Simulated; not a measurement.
Given:

Mg₂Sn:
```cif
data_Mg8Sn4
_chemical_formula_sum 'Sn4 Mg8'
_space_group_name_H-M_alt 'Fm-3m'
_space_group_IT_number 225
_space_group_name_Hall '-F 4 2 3'
_cell_length_a 6.74585
_cell_length_b 6.74585
_cell_length_c 6.74585
_cell_angle_alpha 90.000
_cell_angle_beta 90.000
_cell_angle_gamma 90.000
loop_
_atom_site_label
_atom_site_type_symbol
_atom_site_symmetry_multiplicity
_atom_site_Wyckoff_symbol
_atom_site_fract_x
_atom_site_fract_y
_atom_site_fract_z
_atom_site_occupancy
Sn1 Sn 4 a 0.00000 0.00000 0.00000 1
Mg1 Mg 8 c 0.25000 0.25000 0.25000 1
```
(The calculation used a cell of 3 atoms; values per cell refer to that cell.)

This is the PBEsol-relaxed structure.

Question: All from DFT-PBEsol with PAW potentials, unless another level is named. Predict the density of states at the Fermi level.

Answer: 0.04 states/eV per atom (mean over ±0.08 eV).

Question: Next, the formation energy from the elements (no fitted shifts)?

Answer: -0.21 eV/atom.

Question: What about the gap with spin–orbit coupling?

Answer: none (metallic).

The PBEsol relaxation kept the symmetry of its start. The measured gap is 0.36 eV (indirect, Γ–X; temperature not stated; as given in Byungki Ryu, Sungjin Park, Eun-Ae Choi et al., Journal of the Korean Physical Society (2019), arXiv:1905.06140), which this level misses. The references are the lowest solids computed at this level, not always the standard phases. Scalar-relativistic: spin–orbit coupling is off unless named, which matters more the heavier the elements.

Potentials: the later of the program's two PAW sets.
